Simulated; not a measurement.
## Enthalpy of formation of some silicides

Method: rVV10 (plane waves, PAW; the unnamed code). References are measured values at room or unstated temperature, uncorrected unless marked, so that the deviations hold thermal and zero-point effects besides the level's error.

Values in eV/atom.

```tsv
solid	reference	rVV10	deviation (eV/atom)
B20 (FeSi-type) RuSi	-0.602	-0.513	+0.089
A15 V₃Si (cubic form, which distorts at low temperature)	-0.481	-0.404	+0.077
A15 Mo₃Si	-0.324	-0.246	+0.078
fluorite CoSi₂	-0.362	-0.353	+0.009
ZrSi₂ (Cmcm, No. 63)	-0.625	-0.542	+0.083
B20 (FeSi-type) FeSi	-0.400	-0.417	-0.017
B20 (FeSi-type) CoSi	-0.511	-0.499	+0.012
antifluorite Mg₂Si	-0.269	-0.131	+0.138
C11b WSi₂	-0.283	-0.197	+0.086
C11b MoSi₂	-0.496	-0.351	+0.145
```

Over these 10 solids the mean deviation is +0.070 eV/atom, the mean absolute deviation 0.073 eV/atom (median 0.080 eV/atom), and the worst case C11b MoSi2 at +0.145 eV/atom; the value is above the reference in 9 of 10 cases.

Spin–orbit coupling is left out, also for the solids with elements from indium on (C11b WSi2); its size isn't shown.

Formation is from the elements' reference phases, gases as molecules.

Differences are worked out from the printed values.

The solid named is at each level's own relaxed cell; a reference phase can be a single point on another level's cell. Caveats: symmetry holds this phase in the static calculation, where it need not be a minimum (A15 V3Si); the relaxation could not lower the start's symmetry, so the cell can be a saddle point above a distorted one (ZrSi2). The unnamed code's density-functional and Hartree–Fock values are scalar-relativistic unless marked +SOC, with PAW data made under PBE.

Run without spin polarisation: B20 (FeSi-type) RuSi, A15 V3Si, A15 Mo3Si, ZrSi2, B20 (FeSi-type) CoSi, C11b WSi2, C11b MoSi2.

Not in this set, of the silicides and borides with a reference value in our tables and a result at some level: 41 for no value at rVV10 (not run, a failed fit, an unstable or unbound cell, or a value held back for tests); 17 for a reference of another kind, counted apart; 4 for a doubt noted on the run at rVV10; 1 for a run that ended without the magnetic order (rVV10). These can be a level's best or worst cases. At least 8 more with a reference value are held back for tests. Solids without a released value at any level aren't counted. Sums of energies from LAMMPS, tight-binding programs and other DFT programs aren't taken. Layered and molecular crystals are counted apart.

References as tabulated in Wang et al. (2021), doi:10.1038/s41598-021-94550-5; the CRC Handbook.
